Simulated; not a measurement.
# C2H2FNO: one molecule under many settings

How do the results and run time of C2H2FNO respond when the settings are drawn wide?

Method: the settings change from run to run; program: unnamed code, Gaussian basis.

### 1 The molecule

The structure was relaxed beforehand with PBE0-D4 in a triple-zeta def2 set.

7 atoms, charge 0, spin multiplicity 1.

Atoms are counted from 1 here; the program's logs count them from 0.

Bond lengths: N1–C2 1.225 Å, N1–H6 1.023 Å, C2–C3 1.308 Å, C3–O4 1.343 Å, C3–F5 1.344 Å, O4–H7 0.965 Å. Angles: C2–N1–H6 114.1°, N1–C2–C3 173.3°, C2–C3–O4 124.3°, C2–C3–F5 120.4°, O4–C3–F5 115.1°, C3–O4–H7 109.8°.

Coordinates:

```xyz
7

N    -0.71833    0.44835    1.72136
C    -0.26896    0.28614    0.59336
C     0.33944    0.06233   -0.54311
O     0.29652   -1.10403   -1.20705
F     0.96043    1.06303   -1.18981
H    -1.70616    0.71269    1.74274
H     1.15825   -1.53651   -1.16310
```

### 2 RPA/cc-pVDZ

Set apart from the defaults: correlated electrons set to outside_noble_gas, the search for lower states set to full.

File in.yaml:

```yaml
crystal:
  periodic: [false, false, false]
  atoms:
    - {symbol: N, position_ang: [-0.718334, 0.448352, 1.721363]}
    - {symbol: C, position_ang: [-0.268958, 0.286138, 0.593357]}
    - {symbol: C, position_ang: [0.339445, 0.062327, -0.543107]}
    - {symbol: O, position_ang: [0.296523, -1.104027, -1.207046]}
    - {symbol: F, position_ang: [0.960426, 1.063032, -1.189811]}
    - {symbol: H, position_ang: [-1.706155, 0.712687, 1.742744]}
    - {symbol: H, position_ang: [1.158254, -1.536510, -1.163100]}
basis:
  gaussian: {orbitals: cc-pVDZ}
hamiltonian: {xc: {name: HF}}
correlation: {method: rpa, electrons: outside_noble_gas}
scf: {lower_state_search: full}
```

Command:

```console
$ dft run in.yaml --threads 2 --pin off --events-out ev --progress --plain --max-ram 4352MiB
```

The program printed:

```text
Functional definition: HF
  name "HF"
  cite "Fock, Z. Phys. 61, 126 (1930) doi:10.1007/BF01340294"
  parent pbe
  exchange = exact_x
  correlation = 0
744 factors; integrals over basis functions are off by at most 1.3e-3 eV
mean field evaluation 1: about -8312.2470 eV, gradient 3.6e1 eV
mean field evaluation 2: about -8312.4707 eV, gradient 3.6e1 eV
mean field evaluation 4: about -8315.2394 eV, gradient 4.3e0 eV
mean field evaluation 8: about -8315.3046 eV, gradient 1.8e-1 eV
mean field -8315.30489345 eV, -305.5818185182 hartree, gradient 8.9e-6 eV, S^2 0.000000; 0 other end points of the search recorded, 0 dependent functions left out
5 core orbitals not correlated: weight in the atoms' cores, before any rotation towards them, 1.000 or more for the frozen orbitals, at most 0.000 for the correlated occupied ones
reference -8315.30489345 eV, -305.5818185182 hartree; 14, 14 occupied and 61, 61 virtual orbitals, 744 factors
Total energy: -8338.20513252 eV, -306.4233867816 hartree
```

It took 0.6 s on 2 threads of Arm Neoverse V1, shared host.

### 3 BHLYP/STO-3G

Options: charge -1, multiplicity 2, coordinates scaled by 1.05, finite nuclei, D3(BJ) dispersion.

File in.yaml:

```yaml
crystal:
  periodic: [false, false, false]
  atoms:
    - {symbol: N, position_ang: [-0.754251, 0.470769, 1.807431]}
    - {symbol: C, position_ang: [-0.282406, 0.300445, 0.623025]}
    - {symbol: C, position_ang: [0.356417, 0.065444, -0.570262]}
    - {symbol: O, position_ang: [0.311349, -1.159228, -1.267398]}
    - {symbol: F, position_ang: [1.008447, 1.116183, -1.249301]}
    - {symbol: H, position_ang: [-1.791462, 0.748322, 1.829881]}
    - {symbol: H, position_ang: [1.216166, -1.613335, -1.221255]}
basis:
  gaussian: {orbitals: STO-3G, nuclear_model: gaussian}
total_charge: -1
magnetization: {spin_polarized: true, initial_magnetization: 1}
hamiltonian: {xc: {name: BHLYP}, dispersion: d3bj}
```

Launched as before.

The program printed:

```text
Functional definition: BHLYP
  name "BHLYP"
  cite "Becke, J. Chem. Phys. 98, 1372 (1993) doi:10.1063/1.464304"
  cite "Becke, Phys. Rev. A 38, 3098 (1988) doi:10.1103/PhysRevA.38.3098"
  cite "Lee, Yang & Parr, Phys. Rev. B 37, 785 (1988) doi:10.1103/PhysRevB.37.785"
  parameter a = 0.5
  exchange = (1 - a)*b88_x + a*exact_x
  correlation = lyp_c
382 factors; integrals over basis functions are off by at most 4.2e-5 eV
mean field evaluation 1: about -8230.0668 eV, gradient 2.5e1 eV
mean field evaluation 2: about -8227.2077 eV, gradient 3.5e1 eV
mean field evaluation 4: about -8234.9020 eV, gradient 1.9e0 eV
mean field evaluation 8: about -8235.0130 eV, gradient 1.1e-1 eV
mean field evaluation 16: about -8235.0142 eV, gradient 2.0e-4 eV
mean field -8235.01417042 eV, -302.6311888699 hartree, gradient 6.5e-5 eV, S^2 0.761333; 2 other end points of the search recorded, 0 dependent functions left out
reference -8235.01426665 eV, -302.6311924062 hartree; 20, 19 occupied and 7, 8 virtual orbitals, 382 factors
Total energy: -8235.14644912 eV, -302.6360500224 hartree
```

It took 0.85 s on 2 threads of Arm Neoverse V1, shared host.

⟨S²⟩ 0.761.

### 4 B2GP-PLYP/cc-pVDZ

Set apart from the defaults: charge +1, multiplicity 2.

File in.yaml:

```yaml
crystal:
  periodic: [false, false, false]
  atoms:
    - {symbol: N, position_ang: [-0.718334, 0.448352, 1.721363]}
    - {symbol: C, position_ang: [-0.268958, 0.286138, 0.593357]}
    - {symbol: C, position_ang: [0.339445, 0.062327, -0.543107]}
    - {symbol: O, position_ang: [0.296523, -1.104027, -1.207046]}
    - {symbol: F, position_ang: [0.960426, 1.063032, -1.189811]}
    - {symbol: H, position_ang: [-1.706155, 0.712687, 1.742744]}
    - {symbol: H, position_ang: [1.158254, -1.536510, -1.163100]}
basis:
  gaussian: {orbitals: cc-pVDZ}
total_charge: 1
magnetization: {spin_polarized: true, initial_magnetization: 1}
hamiltonian: {xc: {name: B2GP-PLYP}}
output: {forces: true}
```

Launched as before.

The program printed, cut to the lines that bear on the results:

```text
Functional definition: B2GP-PLYP
  name "B2GP-PLYP"
  cite "Karton, Tarnopolsky, Lamère, Schatz & Martin, J. Phys. Chem. A 112, 12868 (2008) doi:10.1021/jp801805p"
  cite "Becke, Phys. Rev. A 38, 3098 (1988) doi:10.1103/PhysRevA.38.3098"
  cite "Lee, Yang & Parr, Phys. Rev. B 37, 785 (1988) doi:10.1103/PhysRevB.37.785"
[...]
744 factors; integrals over basis functions are off by at most 1.3e-3 eV
[...]
mean field -8331.57056436 eV, -306.1795708987 hartree, gradient 9.1e-6 eV, S^2 0.769150; 2 other end points of the search recorded, 0 dependent functions left out
5 core orbitals not correlated: weight in the atoms' cores, before any rotation towards them, 1.000 or more for the frozen orbitals, at most 0.000 for the correlated occupied ones
reference -8331.57064126 eV, -306.1795737250 hartree; 14, 13 occupied and 61, 62 virtual orbitals, 744 factors
second order -24.47932922 eV of doubles, -0.00000000 eV of singles
[...]
Total energy: -8340.38319978 eV, -306.5034292772 hartree
Atom 0 at    -0.718334     0.448352     1.721363 Å, force     0.779102    -0.357717    -3.194909 eV/Å
Atom 1 at    -0.268958     0.286138     0.593357 Å, force    -2.266099     0.952955     5.759011 eV/Å
Atom 2 at     0.339445     0.062327    -0.543107 Å, force     3.113258    -1.016134    -6.383303 eV/Å
Atom 3 at     0.296523    -1.104027    -1.207046 Å, force    -0.680774     1.862677     1.785751 eV/Å
Atom 4 at     0.960426     1.063032    -1.189811 Å, force    -0.969945    -1.294146     1.430753 eV/Å
Atom 5 at    -1.706155     0.712687     1.742744 Å, force    -0.626760     0.218534     0.959808 eV/Å
Atom 6 at     1.158254    -1.536510    -1.163100 Å, force     0.651219    -0.366169    -0.357111 eV/Å
Dipole moment:    -0.267205    -0.167787     0.473303 e Å
```

Wall time 9 s (2 threads of Arm Neoverse V1, shared host).

Largest force 7.174 eV/Å, ⟨S²⟩ 0.769.

### 5 BLYP/6-31++G**

Changes to in.yaml since step 4:

```diff
@@ -11,6 +11,4 @@
 basis:
-  gaussian: {orbitals: cc-pVDZ}
-total_charge: 1
-magnetization: {spin_polarized: true, initial_magnetization: 1}
-hamiltonian: {xc: {name: B2GP-PLYP}}
+  gaussian: {orbitals: "6-31++G**"}
+hamiltonian: {xc: {name: BLYP}}
 output: {forces: true}
```

The command is unchanged.

The program printed, cut to the lines that bear on the results:

```text
Functional definition: BLYP
  name "BLYP"
  cite "Becke, Phys. Rev. A 38, 3098 (1988) doi:10.1103/PhysRevA.38.3098"
  cite "Lee, Yang & Parr, Phys. Rev. B 37, 785 (1988) doi:10.1103/PhysRevB.37.785"
[...]
1008 factors; their error is unknown
[...]
mean field -8357.03031764 eV, -307.1151995747 hartree, gradient 2.9e-5 eV, S^2 0.000000; 0 other end points of the search recorded, 0 dependent functions left out
[...]
reference -8357.03072714 eV, -307.1152146234 hartree; 19, 19 occupied and 88, 88 virtual orbitals, 1008 factors
Total energy: -8357.03072714 eV, -307.1152146234 hartree
Atom 0 at    -0.718334     0.448352     1.721363 Å, force    -0.168087     0.130475     1.648641 eV/Å
Atom 1 at    -0.268958     0.286138     0.593357 Å, force     0.062514    -0.039544    -0.663297 eV/Å
Atom 2 at     0.339445     0.062327    -0.543107 Å, force    -0.129430    -0.331152     0.362675 eV/Å
Atom 3 at     0.296523    -1.104027    -1.207046 Å, force    -0.685293    -0.750555    -0.619225 eV/Å
Atom 4 at     0.960426     1.063032    -1.189811 Å, force     0.787108     1.285595    -0.812360 eV/Å
Atom 5 at    -1.706155     0.712687     1.742744 Å, force    -0.553117     0.138299     0.106012 eV/Å
Atom 6 at     1.158254    -1.536510    -1.163100 Å, force     0.686305    -0.433117    -0.022446 eV/Å
Dipole moment:    -0.051459    -0.178629    -0.007977 e Å
```

Wall time 1.8 s (2 threads of Arm Neoverse V1, shared host).

Largest force 1.712 eV/Å, dipole 0.89 D.

### 6 r2SCAN0/6-31G*

This run has unrestricted orbitals, D3(BJ) with three-body dispersion, relativity set to scalar, high accuracy.

Changes to in.yaml since step 5:

```diff
@@ -11,4 +11,6 @@
 basis:
-  gaussian: {orbitals: "6-31++G**"}
-hamiltonian: {xc: {name: BLYP}}
+  gaussian: {orbitals: "6-31G*"}
+magnetization: {spin_polarized: true, initial_magnetization: 0}
+hamiltonian: {xc: {name: r2SCAN0}, dispersion: d3bjatm, pseudopotentials: {relativity: scalar}}
+accuracy: high
 output: {forces: true}
```

Launched as before.

The program printed, cut to the lines that bear on the results:

```text
Functional definition: r2SCAN0
  name "r2SCAN0"
  cite "Bursch, Neugebauer, Ehlert & Grimme, J. Chem. Phys. 156, 134105 (2022) doi:10.1063/5.0086040"
  cite "Furness, Kaplan, Ning, Perdew & Sun, J. Phys. Chem. Lett. 11, 8208 (2020) doi:10.1021/acs.jpclett.0c02405"
  cite "Furness, Kaplan, Ning, Perdew & Sun, J. Phys. Chem. Lett. 11, 9248 (2020) doi:10.1021/acs.jpclett.0c03077"
  parent r2scan
[...]
1684 factors; integrals over basis functions are off by at most 2.9e-9 eV
[...]
mean field -8357.19673034 eV, -307.1213151285 hartree, gradient 3.8e-8 eV, S^2 0.000000; 0 other end points of the search recorded, 0 dependent functions left out
[...]
reference -8357.19673092 eV, -307.1213151499 hartree; 19, 19 occupied and 60, 60 virtual orbitals, 1684 factors
Total energy: -8357.22851301 eV, -307.1224831201 hartree
Relativity: scalar
Atom 0 at    -0.718334     0.448352     1.721363 Å, force    -0.134531     0.057598     0.337623 eV/Å
Atom 1 at    -0.268958     0.286138     0.593357 Å, force     0.042359    -0.066301    -0.260396 eV/Å
Atom 2 at     0.339445     0.062327    -0.543107 Å, force     0.096951     0.032610    -0.095666 eV/Å
Atom 3 at     0.296523    -1.104027    -1.207046 Å, force    -0.090448    -0.031326     0.011574 eV/Å
Atom 4 at     0.960426     1.063032    -1.189811 Å, force    -0.005439    -0.013876     0.024137 eV/Å
Atom 5 at    -1.706155     0.712687     1.742744 Å, force     0.060796    -0.020633    -0.043848 eV/Å
Atom 6 at     1.158254    -1.536510    -1.163100 Å, force     0.030311     0.041927     0.026577 eV/Å
Dipole moment:    -0.034122    -0.174676    -0.029878 e Å
```

It took 11 s on 2 threads of Arm Neoverse V1, shared host; peak memory 0.45 GiB.

Largest force 0.368 eV/Å, dipole 0.87 D, ⟨S²⟩ 0.000.

(Continued in part 2 of 2.)
